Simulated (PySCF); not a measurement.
## Working out the ionisation energy of P

P [Ne] 3s2 3p3 (4S) → P⁺ [Ne] 3s2 3p2 (3P). All numbers are calculated (PySCF 2.14, no relativity, point nucleus, in aug-cc-pwCVQZ). Frozen: nothing. Energies in hartree (1 hartree = 27.21139 eV):

```json
{"part": "UHF", "P (lower)": "-340.718843", "P⁺ (upper)": "-340.354857"}
{"part": "CCSD correlation", "P (lower)": "-0.468416", "P⁺ (upper)": "-0.447902"}
{"part": "(T)", "P (lower)": "-0.007899", "P⁺ (upper)": "-0.006058"}
```

What does Hartree-Fock give?

(-340.354857) − (-340.718843) = 0.363986 hartree = 9.905 eV.

What do CCSD and CCSD(T) give?

The CCSD correlation energies differ by 0.020514 hartree = 0.558 eV and the triples by 0.001841 hartree = 0.050 eV, so CCSD gives 10.463 eV and CCSD(T) 10.513 eV.

Measured between the centres of the two terms (NIST): 10.526 eV, so CCSD(T) (all electrons) is off by -0.013 eV.

What remains against the reference includes basis incompleteness and higher excitations.

Time and hardware: of two of the runs behind this (PySCF), the shorter needed 2.8 min of wall time and the longer 3.1 min, on 2 threads of Intel Xeon Platinum 8375C. The hosts were shared, so the times are rough. Work shared with other runs, such as the integrals, isn't counted.
